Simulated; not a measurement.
Computed properties of Al4C3

Al4C3:
```xyz
7
Lattice="1.6691 0.9636 8.3265 -1.6691 0.9636 8.3265 0.0000 -1.9273 8.3265" Properties=species:S:1:pos:R:3 pbc="T T T"
Al     0.0000     0.0000    21.7338
Al     0.0000     0.0000     3.2455
Al     0.0000     0.0000    17.6485
Al     0.0000     0.0000     7.3309
C      0.0000     0.0000    19.5673
C      0.0000     0.0000     5.4120
C      0.0000     0.0000     0.0000
```

Space group R-3m (No. 166); conventional cell a = b = 3.3381 Å, c = 24.9794 Å, α = β = 90.00°, γ = 120.00°.

Method: the unnamed program at the PBEsol level (PAW). Geometry: relaxed at this level of theory. Other levels are named where they apply.

### Cell and energy

* **Volume per atom**: 11.48 Å³
* **Density**: 2.98 g/cm³
* **Formation energy from the elements (no fitted shifts)**: -0.093 eV/atom

### Electronic structure

* **Band gap**: 1.25 eV (indirect)
* **Valence-band maximum**: at Γ
* **Conduction-band minimum**: at L (3 equivalent valleys)
* **Smallest direct gap on the standard path**: 1.93 eV
* **Electron effective mass**: 0.19, 0.42, 0.78 mₑ (principal values)
* **Hole effective mass, band 1 of 2 at the edge**: 4.4 along x, 4.0 along z (mₑ)
* **Hole effective mass, band 2 of 2 at the edge**: 0.27 along x, 4.0 along z (mₑ)
* **HSE06 gap on the PBEsol cell**: 2.14 eV

### Mechanics

Bulk modulus (Birch–Murnaghan fit): 165 GPa
Pressure derivative B′: 3.9

Measured values beside these (the calculation is for a static lattice, so differences also hold thermal and zero-point effects unless the basis says static lattice):

| quantity | measured | PBEsol | basis and source |
|---|---|---|---|
| ΔH_f (eV/atom) | -0.32 | -0.09 | room temperature; 298 K; as given in Amanda Wang, Ryan Kingsbury, Matthew McDermott et al., Scientific Reports (2021), doi:10.1038/s41598-021-94550-5 |

The workflow started from a Materials Project entry (that database holds measured and hypothetical structures alike); the Crystallography Open Database files this formula in space group No. 166, but the cells were not matched. Its standing as an ambient phase is unchecked. The cell was relaxed with PBEsol under the symmetry of its start; whether a distortion lowers the energy is not shown. The references are the lowest solids computed at this level, not always the standard phases.

Potentials: the later of the program's two PAW sets.
